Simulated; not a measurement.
In LDA in a plane-wave PAW code, Fe in the bcc (W type) structure (Im-3m) relaxes to a = 2.751 Å.

Electronic character: metallic (no gap). The magnetic state found is ferromagnetic. The net moment is 2.01 μB per atom.

Measured, for comparison: a (Å) 2.853 [static lattice; 0 K; as given in Daniel Mejia-Rodriguez, S. B. Trickey, Physical review. B. (2018), arXiv:1807.09216] against 2.751. The calculation is for a static lattice.

The cell was relaxed with LDA under the symmetry of its start. The final state is ferromagnetic, chosen from 3 collinear starts compared on coarse meshes (ties went to the first, and starts can fall back to one state), not a proven ground state. Textbook magnetic order: ferromagnetic.

Potentials: the earlier of the program's two PAW sets. The files were generated under PBE; for other functionals the program regenerates the frozen cores, and for LDA and PBEsol the local potential too.
